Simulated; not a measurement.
CsCl, first-principles data

CsCl:
```cif
data_ClCs
_chemical_formula_sum 'Cs1 Cl1'
_space_group_name_H-M_alt 'Pm-3m'
_space_group_IT_number 221
_space_group_name_Hall '-P 4 2 3'
_cell_length_a 4.14041
_cell_length_b 4.14041
_cell_length_c 4.14041
_cell_angle_alpha 90.000
_cell_angle_beta 90.000
_cell_angle_gamma 90.000
loop_
_atom_site_label
_atom_site_type_symbol
_atom_site_symmetry_multiplicity
_atom_site_Wyckoff_symbol
_atom_site_fract_x
_atom_site_fract_y
_atom_site_fract_z
_atom_site_occupancy
Cs1 Cs 1 a 0.00000 0.00000 0.00000 1
Cl1 Cl 1 b 0.50000 0.50000 0.50000 1
```

Space group Pm-3m (No. 221), CsCl type; conventional cell a = 4.1404 Å, b = 4.1404 Å, c = 4.1404 Å, α = 90.00°, β = 90.00°, γ = 90.00°.

Method: plane-wave PAW r²SCAN. Geometry: relaxed at this level of theory. Other levels are named where they apply.

### Cell and energy

| Item | Value |
|---|---|
| Volume per atom | 35.49 Å³ |
| Density | 3.94 g/cm³ |
| Formation energy from the elements (no fitted shifts) | -2.19 eV/atom |

### Electronic structure

| Quantity | Result |
|---|---|
| Band gap | 5.91 eV (direct) |
| Valence-band maximum | at Γ |
| Conduction-band minimum | at Γ |
| Electron effective mass, band 1 of 2 at the edge | 1.3 along [100], 0.78 along [110], 0.56 along [111] (mₑ) |
| Electron effective mass, band 2 of 2 at the edge | 0.36 along [100], 0.44 along [110], 0.56 along [111] (mₑ) |
| Electron effective mass with spin–orbit coupling, band 1 of 2 at the edge | 1.3 along [100], 0.78 along [110], 0.57 along [111] (mₑ) |
| Electron effective mass with spin–orbit coupling, band 2 of 2 at the edge | 0.36 along [100], 0.44 along [110], 0.55 along [111] (mₑ) |
| Hole effective mass, band 1 of 3 at the edge | 4.2 along [100], 4.2 along [110], 3.2 along [111] (mₑ) |
| Hole effective mass, band 2 of 3 at the edge | 4.2 along [100], 2.8 along [110], 3.2 along [111] (mₑ) |
| Hole effective mass, band 3 of 3 at the edge | 0.64 along [100], 0.69 along [110], 0.70 along [111] (mₑ) |
| Hole effective mass with spin–orbit coupling, band 1 of 2 at the edge | 3.8 along [100], 3.3 along [110], 3.2 along [111] (mₑ) |
| Hole effective mass with spin–orbit coupling, band 2 of 2 at the edge | 0.85 along [100], 0.87 along [110], 0.88 along [111] (mₑ) |
| HSE06 gap on the r²SCAN cell | 6.53 eV |
| Gap with spin–orbit coupling | 5.85 eV |

### Mechanics

| Quantity | Value |
|---|---|
| Bulk modulus (Birch–Murnaghan fit) | 18.3 GPa |
| Pressure derivative B′ | 5.2 |

### Charges

| Quantity | Value |
|---|---|
| Bader charges | Cs +0.85, Cl -0.85 e |

Measured values beside these (the calculation is for a static lattice, so differences also hold thermal and zero-point effects unless the basis says static lattice):

| quantity | measured | r²SCAN | basis and source |
|---|---|---|---|
| B₀ (GPa) | 18.2 | 18.3 | room temperature; as given in arXiv:1605.08080 |
| ΔH_f (eV/atom) | -2.29 | -2.19 | room temperature; 298 K; as given in McBride, Gordon, Reno, NASA TM-4513 (1993) |

Symmetry was held in the r²SCAN relaxation. The references are the lowest solids computed at this level, not always the standard phases (solids in place of the gases). Scalar-relativistic: spin–orbit coupling is off unless named, which matters more the heavier the elements.

Potentials: the later of the program's two PAW sets.
